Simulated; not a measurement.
**C3H3FOS: Born-Oppenheimer dynamics**

What does C3H3FOS do in its first 25 fs with a Langevin thermostat, with the temperature set to 500 K?

Computed with an electronic-structure code, Gaussian basis. Level: revPBE/def2-SVP.

## Step 1: Structure used throughout

The structure was relaxed beforehand with PBE0-D4 in a triple-zeta def2 set.

SMILES `C#CC(O)(F)S`, 9 atoms, charge 0, spin multiplicity 1.

Atoms are counted from 1 here; the program's logs count them from 0.

Bond lengths: C1–C2 1.197 Å, C1–H7 1.065 Å, C2–C3 1.456 Å, C3–O4 1.365 Å, C3–F5 1.379 Å, C3–S6 1.836 Å, O4–H8 0.966 Å, S6–H9 1.342 Å. Angles: C2–C1–H7 179.6°, C1–C2–C3 178.5°, C2–C3–O4 109.7°, C2–C3–F5 108.5°, C2–C3–S6 112.0°, O4–C3–F5 110.1°, O4–C3–S6 108.7°, F5–C3–S6 107.8°, C3–O4–H8 107.9°, C3–S6–H9 95.1°.

## Step 2: The run

The input, in.yaml:

```yaml
crystal:
  periodic: [false, false, false]
  atoms:
    - {symbol: C, position_ang: [1.457418, 0.941006, 1.304509]}
    - {symbol: C, position_ang: [0.727766, 0.314660, 0.591338]}
    - {symbol: C, position_ang: [-0.165415, -0.416606, -0.296278]}
    - {symbol: O, position_ang: [-0.447148, -1.640009, 0.239778]}
    - {symbol: F, position_ang: [0.457660, -0.566612, -1.517365]}
    - {symbol: S, position_ang: [-1.742041, 0.481017, -0.578487]}
    - {symbol: H, position_ang: [2.105664, 1.493286, 1.943564]}
    - {symbol: H, position_ang: [-1.100453, -2.069480, -0.326933]}
    - {symbol: H, position_ang: [-1.205151, 1.416437, -1.377225]}
basis:
  gaussian: {orbitals: def2-SVP}
hamiltonian: {xc: {name: revPBE}}
md: {timestep: 0.5 fs, n_steps: 50, ensemble: nvt_langevin, temperature: 500, initial_velocities: maxwell_boltzmann, friction: 0.01, seed: 607}
```

Run with:

```sh
dft run in.yaml --threads 4 --pin off --events-out ev --progress --plain --max-ram 10444MiB
```

The program printed:

```text
Functional definition: revPBE
  name "revPBE"
  cite "Zhang & Yang, Phys. Rev. Lett. 80, 890 (1998) doi:10.1103/PhysRevLett.80.890"
  cite "Perdew, Burke & Ernzerhof, Phys. Rev. Lett. 77, 3865 (1996) doi:10.1103/PhysRevLett.77.3865"
  parameter kappa = 1.245
  parameter beta = 0.06672455060314922
  exchange = pbe_x(kappa = kappa, mu = beta*pi^2/3)
  correlation = pbe_c(beta = beta)
1144 factors; their error is unknown
mean field evaluation 1: about -18735.5707 eV, gradient 5.8e1 eV
mean field evaluation 2: about -18723.6980 eV, gradient 9.4e1 eV
mean field evaluation 4: about -18742.6129 eV, gradient 1.1e1 eV
mean field evaluation 8: about -18742.9093 eV, gradient 1.0e-1 eV
mean field evaluation 16: about -18742.8482 eV, gradient 1.2e-3 eV
mean field -18742.84821022 eV, -688.7869673667 hartree, gradient 1.3e-5 eV, S^2 0.000000; 0 other end points of the search recorded, 0 dependent functions left out
the calculation of the forces begins
reference -18742.84824405 eV, -688.7869686101 hartree; 27, 27 occupied and 76, 76 virtual orbitals, 1144 factors
md step     0: t =     0.00 fs  T =   444.4 K  F+E_penalty+E_count = -18742.84821022 eV  E_kin = 0.517040 eV  (30 SCF iters)
these checks for a lower state are left out or cut short: starts, cluster_reference, orbital_swaps, neighbouring_geometries, increment
1144 factors; their error is unknown
mean field -18742.86352572 eV, -688.7875302010 hartree, gradient 2.1e-5 eV, S^2 0.000000; 0 other end points of the search recorded, 0 dependent functions left out
the calculation of the forces begins
reference -18742.86355978 eV, -688.7875314527 hartree; 27, 27 occupied and 76, 76 virtual orbitals, 1144 factors
md step     1: t =     0.50 fs  T =   494.1 K  F+E_penalty+E_count = -18742.86352572 eV  E_kin = 0.574824 eV  (30 SCF iters)
these checks for a lower state are left out or cut short: starts, cluster_reference, orbital_swaps, neighbouring_geometries, increment
1144 factors; their error is unknown
mean field evaluation 32: about -18742.8478 eV, gradient 3.3e-5 eV
mean field -18742.84777794 eV, -688.7869514809 hartree, gradient 2.1e-5 eV, S^2 0.000000; 0 other end points of the search recorded, 0 dependent functions left out
the calculation of the forces begins
reference -18742.84781225 eV, -688.7869527416 hartree; 27, 27 occupied and 76, 76 virtual orbitals, 1144 factors
md step     2: t =     1.00 fs  T =   467.4 K  F+E_penalty+E_count = -18742.84777794 eV  E_kin = 0.543750 eV  (30 SCF iters)
[... from here on, the SCF cycles and remarks between the steps are left out ...]
md step     3: t =     1.50 fs  T =   423.8 K  F+E_penalty+E_count = -18742.81303422 eV  E_kin = 0.493032 eV  (30 SCF iters)
md step     4: t =     2.00 fs  T =   409.2 K  F+E_penalty+E_count = -18742.77319427 eV  E_kin = 0.476001 eV  (30 SCF iters)
md step     5: t =     2.50 fs  T =   403.9 K  F+E_penalty+E_count = -18742.73859249 eV  E_kin = 0.469817 eV  (31 SCF iters)
md step     6: t =     3.00 fs  T =   364.3 K  F+E_penalty+E_count = -18742.71190863 eV  E_kin = 0.423788 eV  (30 SCF iters)
md step     7: t =     3.50 fs  T =   351.2 K  F+E_penalty+E_count = -18742.69709084 eV  E_kin = 0.408582 eV  (31 SCF iters)
md step     8: t =     4.00 fs  T =   363.2 K  F+E_penalty+E_count = -18742.70108056 eV  E_kin = 0.422558 eV  (31 SCF iters)
md step     9: t =     4.50 fs  T =   376.6 K  F+E_penalty+E_count = -18742.71848089 eV  E_kin = 0.438120 eV  (31 SCF iters)
md step    10: t =     5.00 fs  T =   373.4 K  F+E_penalty+E_count = -18742.73769167 eV  E_kin = 0.434405 eV  (30 SCF iters)
md step    11: t =     5.50 fs  T =   354.7 K  F+E_penalty+E_count = -18742.74956067 eV  E_kin = 0.412691 eV  (31 SCF iters)
md step    12: t =     6.00 fs  T =   358.5 K  F+E_penalty+E_count = -18742.74385644 eV  E_kin = 0.417064 eV  (31 SCF iters)
md step    13: t =     6.50 fs  T =   334.6 K  F+E_penalty+E_count = -18742.71554438 eV  E_kin = 0.389209 eV  (31 SCF iters)
md step    14: t =     7.00 fs  T =   289.3 K  F+E_penalty+E_count = -18742.67555679 eV  E_kin = 0.336536 eV  (32 SCF iters)
md step    15: t =     7.50 fs  T =   261.9 K  F+E_penalty+E_count = -18742.64281840 eV  E_kin = 0.304732 eV  (32 SCF iters)
md step    16: t =     8.00 fs  T =   235.2 K  F+E_penalty+E_count = -18742.63294667 eV  E_kin = 0.273646 eV  (30 SCF iters)
md step    17: t =     8.50 fs  T =   216.7 K  F+E_penalty+E_count = -18742.64298829 eV  E_kin = 0.252053 eV  (31 SCF iters)
md step    18: t =     9.00 fs  T =   234.4 K  F+E_penalty+E_count = -18742.66050350 eV  E_kin = 0.272640 eV  (32 SCF iters)
md step    19: t =     9.50 fs  T =   235.4 K  F+E_penalty+E_count = -18742.67080411 eV  E_kin = 0.273879 eV  (32 SCF iters)
md step    20: t =    10.00 fs  T =   235.4 K  F+E_penalty+E_count = -18742.66814427 eV  E_kin = 0.273881 eV  (33 SCF iters)
md step    21: t =    10.50 fs  T =   240.8 K  F+E_penalty+E_count = -18742.65808700 eV  E_kin = 0.280101 eV  (33 SCF iters)
md step    22: t =    11.00 fs  T =   249.7 K  F+E_penalty+E_count = -18742.64979175 eV  E_kin = 0.290488 eV  (33 SCF iters)
md step    23: t =    11.50 fs  T =   233.0 K  F+E_penalty+E_count = -18742.64655750 eV  E_kin = 0.271070 eV  (34 SCF iters)
md step    24: t =    12.00 fs  T =   252.8 K  F+E_penalty+E_count = -18742.65200529 eV  E_kin = 0.294038 eV  (32 SCF iters)
md step    25: t =    12.50 fs  T =   294.4 K  F+E_penalty+E_count = -18742.66535503 eV  E_kin = 0.342509 eV  (33 SCF iters)
md step    26: t =    13.00 fs  T =   319.0 K  F+E_penalty+E_count = -18742.68079719 eV  E_kin = 0.371082 eV  (33 SCF iters)
md step    27: t =    13.50 fs  T =   325.9 K  F+E_penalty+E_count = -18742.69554007 eV  E_kin = 0.379169 eV  (32 SCF iters)
md step    28: t =    14.00 fs  T =   333.3 K  F+E_penalty+E_count = -18742.70616051 eV  E_kin = 0.387717 eV  (33 SCF iters)
md step    29: t =    14.50 fs  T =   340.8 K  F+E_penalty+E_count = -18742.70696555 eV  E_kin = 0.396459 eV  (31 SCF iters)
md step    30: t =    15.00 fs  T =   318.1 K  F+E_penalty+E_count = -18742.69252038 eV  E_kin = 0.370098 eV  (31 SCF iters)
md step    31: t =    15.50 fs  T =   309.1 K  F+E_penalty+E_count = -18742.66070743 eV  E_kin = 0.359628 eV  (32 SCF iters)
md step    32: t =    16.00 fs  T =   286.8 K  F+E_penalty+E_count = -18742.61745034 eV  E_kin = 0.333673 eV  (31 SCF iters)
md step    33: t =    16.50 fs  T =   255.0 K  F+E_penalty+E_count = -18742.58005788 eV  E_kin = 0.296706 eV  (31 SCF iters)
md step    34: t =    17.00 fs  T =   252.8 K  F+E_penalty+E_count = -18742.57137317 eV  E_kin = 0.294119 eV  (31 SCF iters)
md step    35: t =    17.50 fs  T =   263.7 K  F+E_penalty+E_count = -18742.59834793 eV  E_kin = 0.306786 eV  (31 SCF iters)
md step    36: t =    18.00 fs  T =   332.7 K  F+E_penalty+E_count = -18742.65054878 eV  E_kin = 0.387025 eV  (32 SCF iters)
md step    37: t =    18.50 fs  T =   410.9 K  F+E_penalty+E_count = -18742.70249753 eV  E_kin = 0.478046 eV  (32 SCF iters)
md step    38: t =    19.00 fs  T =   441.7 K  F+E_penalty+E_count = -18742.72585219 eV  E_kin = 0.513827 eV  (31 SCF iters)
md step    39: t =    19.50 fs  T =   429.2 K  F+E_penalty+E_count = -18742.71409413 eV  E_kin = 0.499339 eV  (33 SCF iters)
md step    40: t =    20.00 fs  T =   411.6 K  F+E_penalty+E_count = -18742.67518268 eV  E_kin = 0.478779 eV  (31 SCF iters)
md step    41: t =    20.50 fs  T =   367.6 K  F+E_penalty+E_count = -18742.62023630 eV  E_kin = 0.427678 eV  (33 SCF iters)
md step    42: t =    21.00 fs  T =   317.1 K  F+E_penalty+E_count = -18742.56157850 eV  E_kin = 0.368880 eV  (32 SCF iters)
md step    43: t =    21.50 fs  T =   269.8 K  F+E_penalty+E_count = -18742.51437682 eV  E_kin = 0.313855 eV  (32 SCF iters)
md step    44: t =    22.00 fs  T =   267.5 K  F+E_penalty+E_count = -18742.49141473 eV  E_kin = 0.311143 eV  (33 SCF iters)
md step    45: t =    22.50 fs  T =   263.5 K  F+E_penalty+E_count = -18742.49804819 eV  E_kin = 0.306545 eV  (32 SCF iters)
md step    46: t =    23.00 fs  T =   297.8 K  F+E_penalty+E_count = -18742.52926258 eV  E_kin = 0.346451 eV  (33 SCF iters)
md step    47: t =    23.50 fs  T =   330.9 K  F+E_penalty+E_count = -18742.57232746 eV  E_kin = 0.384920 eV  (32 SCF iters)
md step    48: t =    24.00 fs  T =   360.6 K  F+E_penalty+E_count = -18742.61045212 eV  E_kin = 0.419558 eV  (32 SCF iters)
md step    49: t =    24.50 fs  T =   371.0 K  F+E_penalty+E_count = -18742.62638877 eV  E_kin = 0.431628 eV  (31 SCF iters)
these checks for a lower state are left out or cut short: starts, cluster_reference, orbital_swaps, neighbouring_geometries, increment
1144 factors; their error is unknown
mean field evaluation 416: about -18742.6103 eV, gradient 1.3e-5 eV
mean field -18742.61028816 eV, -688.7782238922 hartree, gradient 1.3e-5 eV, S^2 0.000000; 0 other end points of the search recorded, 0 dependent functions left out
the calculation of the forces begins
reference -18742.61032269 eV, -688.7782251612 hartree; 27, 27 occupied and 76, 76 virtual orbitals, 1144 factors
1144 factors; their error is unknown
mean field -18742.61028816 eV, -688.7782238922 hartree, gradient 1.3e-5 eV, S^2 0.000000; 1 other end points of the search recorded, 0 dependent functions left out
the calculation of the forces begins
reference -18742.61032269 eV, -688.7782251612 hartree; 27, 27 occupied and 76, 76 virtual orbitals, 1144 factors
md step    50: t =    25.00 fs  T =   366.8 K  F+E_penalty+E_count = -18742.61028816 eV  E_kin = 0.426735 eV  (31 SCF iters)
Total energy: -18742.61032269 eV, -688.7782251612 hartree
Atom 0 at     1.457333     1.047875     1.378911 Å, force    -0.837731    -0.352382    -0.854696 eV/Å
Atom 1 at     0.710158     0.400953     0.609550 Å, force     1.522873     0.304822     0.704134 eV/Å
Atom 2 at    -0.118119    -0.468989    -0.284933 Å, force    -1.388938     0.714806     0.506244 eV/Å
Atom 3 at    -0.482259    -1.631459     0.402368 Å, force     1.657239     1.796032     0.731174 eV/Å
Atom 4 at     0.388064    -0.699741    -1.567480 Å, force     0.565822    -0.254890     0.955131 eV/Å
Atom 5 at    -1.742817     0.543625    -0.651694 Å, force    -0.089374    -0.626047     0.500372 eV/Å
Atom 6 at     2.065097     1.720375     2.041845 Å, force    -0.743671    -0.868332    -0.782154 eV/Å
Atom 7 at    -0.884508    -2.240715    -0.190907 Å, force    -0.951027    -1.112133    -1.449884 eV/Å
Atom 8 at    -1.088703     1.563666    -1.225048 Å, force     0.264807     0.398123    -0.310321 eV/Å
Dipole moment:     0.120474     0.031091     0.007316 e Å
```

It took 37 s on 4 threads of AMD EPYC 7B13, shared host.

## Step 3: The trajectory

One row in 4; energies are counted from the first frame:

```tsv
time (fs)	T (K)	potential (meV)	C3–S6 (Å)
0.0	444	0.0	1.836
2.0	409	75.0	1.818
4.0	363	147.1	1.803
6.0	359	104.4	1.793
8.0	235	215.3	1.792
10.0	235	180.1	1.801
12.0	253	196.2	1.816
14.0	333	142.0	1.836
16.0	287	230.8	1.862
18.0	333	197.7	1.887
20.0	412	173.0	1.912
22.0	267	356.8	1.935
24.0	361	237.8	1.947
```

Positions (Å) and forces (eV/Å) at 25.0 fs:

```xyz
9

C     1.457    1.048    1.379   -0.838   -0.352   -0.855
C     0.710    0.401    0.610    1.523    0.305    0.704
C    -0.118   -0.469   -0.285   -1.389    0.715    0.506
O    -0.482   -1.631    0.402    1.657    1.796    0.731
F     0.388   -0.700   -1.567    0.566   -0.255    0.955
S    -1.743    0.544   -0.652   -0.089   -0.626    0.500
H     2.065    1.720    2.042   -0.744   -0.868   -0.782
H    -0.885   -2.241   -0.191   -0.951   -1.112   -1.450
H    -1.089    1.564   -1.225    0.265    0.398   -0.310
```

## Step 4: Summary of results

```
                         quantity                          value
                           length             50 steps of 0.5 fs
temperature, first and last frame                     444, 367 K
         temperature, second half  mean 328 K, from 253 to 442 K
           swing of the potential                        372 meV
                   range of C3–S6               1.791 to 1.949 Å
```

From 444 K at the start the temperature swings between 217 and 494 K: with 9 atoms it has no steady value yet; energy flows between kinetic and potential parts, and any thermostat adds or takes heat. The first value differs from the one set because the log counts other degrees of freedom than the draw of velocities did. C3–S6 swings as far as any bond, by 0.16 Å; no bond breaks. A run of 25 fs gives no averages.
